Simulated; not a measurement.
GaSb:
Space group F-43m (No. 216); a = b = c = 6.2138 Å, α = β = γ = 90.00°

```
atom  site  symmetry       x       y       z
----  ----  --------  ------  ------  ------
Sb      4c      -43m  0.2500  0.2500  0.2500
Ga      4a      -43m  0.0000  0.0000  0.0000
```
(The calculation used a cell of 2 atoms; values per cell refer to that cell.)

Relaxed with PBE.

### Question
Which orbitals make up the states near the Fermi level in plane-wave PAW PBE?

### Answer
Within 0.5 eV of the Fermi level: Sb 5p 70 %, Ga 4p 24 %. Projections are on Löwdin-orthogonalised atomic valence shells; empty p or d shells of many metals are not among them.

### Question
Tabulate the density of states.

### Answer
States/eV per cell of 2 atoms, in 0.25 eV bins, energy from the Fermi level.

| E (eV) | total | Sb 5p | Ga 4p | Ga 4s |
|---|---|---|---|---|
| -7.85 | 0.00 | 0.00 | 0.00 | 0.00 |
| -7.60 | 0.00 | 0.00 | 0.00 | 0.00 |
| -7.35 | 0.00 | 0.00 | 0.00 | 0.00 |
| -7.10 | 0.00 | 0.00 | 0.00 | 0.00 |
| -6.85 | 0.00 | 0.00 | 0.00 | 0.00 |
| -6.60 | 0.32 | 0.12 | 0.00 | 0.19 |
| -6.35 | 1.35 | 0.49 | 0.04 | 0.75 |
| -6.10 | 1.82 | 0.67 | 0.18 | 0.83 |
| -5.85 | 0.99 | 0.36 | 0.10 | 0.42 |
| -5.60 | 0.68 | 0.24 | 0.07 | 0.28 |
| -5.35 | 0.53 | 0.19 | 0.06 | 0.20 |
| -5.10 | 0.42 | 0.15 | 0.05 | 0.16 |
| -4.85 | 0.34 | 0.12 | 0.04 | 0.12 |
| -4.60 | 0.29 | 0.10 | 0.03 | 0.10 |
| -4.35 | 0.24 | 0.09 | 0.03 | 0.08 |
| -4.10 | 0.20 | 0.07 | 0.02 | 0.07 |
| -3.85 | 0.17 | 0.06 | 0.02 | 0.06 |
| -3.60 | 0.14 | 0.05 | 0.02 | 0.04 |
| -3.35 | 1.18 | 0.64 | 0.45 | 0.05 |
| -3.10 | 1.46 | 0.80 | 0.55 | 0.06 |
| -2.85 | 1.27 | 0.69 | 0.47 | 0.06 |
| -2.60 | 1.46 | 0.81 | 0.55 | 0.06 |
| -2.35 | 1.85 | 1.06 | 0.69 | 0.05 |
| -2.10 | 1.77 | 1.04 | 0.65 | 0.04 |
| -1.85 | 1.67 | 1.00 | 0.59 | 0.04 |
| -1.60 | 1.57 | 0.97 | 0.54 | 0.03 |
| -1.35 | 1.49 | 0.95 | 0.50 | 0.02 |
| -1.10 | 1.25 | 0.82 | 0.40 | 0.01 |
| -0.85 | 0.73 | 0.49 | 0.22 | 0.01 |
| -0.60 | 0.47 | 0.32 | 0.13 | 0.00 |
| -0.35 | 0.28 | 0.20 | 0.07 | 0.00 |
| -0.10 | 0.08 | 0.06 | 0.02 | 0.00 |
| 0.15 | 0.00 | 0.00 | 0.00 | 0.00 |
| 0.40 | 0.03 | 0.01 | 0.01 | 0.01 |
| 0.65 | 0.15 | 0.04 | 0.03 | 0.05 |
| 0.90 | 0.34 | 0.11 | 0.07 | 0.10 |
| 1.15 | 0.76 | 0.28 | 0.15 | 0.20 |
| 1.40 | 1.24 | 0.45 | 0.29 | 0.29 |
| 1.65 | 2.15 | 0.81 | 0.53 | 0.47 |
| 1.90 | 1.71 | 0.62 | 0.45 | 0.35 |
| 2.15 | 1.05 | 0.37 | 0.28 | 0.20 |
| 2.40 | 0.81 | 0.25 | 0.24 | 0.13 |
| 2.65 | 1.09 | 0.23 | 0.50 | 0.11 |
| 2.90 | 1.01 | 0.22 | 0.52 | 0.08 |
| 3.15 | 0.99 | 0.21 | 0.56 | 0.05 |
| 3.40 | 1.52 | 0.35 | 0.87 | 0.05 |
| 3.65 | 2.13 | 0.53 | 1.14 | 0.06 |
| 3.90 | 1.45 | 0.38 | 0.76 | 0.05 |
| 4.15 | 1.19 | 0.34 | 0.61 | 0.04 |
| 4.40 | 1.63 | 0.46 | 0.73 | 0.05 |
| 4.65 | 1.84 | 0.50 | 0.78 | 0.05 |
| 4.90 | 1.59 | 0.42 | 0.66 | 0.04 |

The PBE relaxation kept the symmetry of its start. The measured gap is 0.84 eV (E0, Γ; static lattice; as given in arXiv:2302.06325), which this level misses. Scalar-relativistic: spin–orbit coupling is off unless named, which matters more the heavier the elements.

Potentials: the later of the program's two PAW sets.
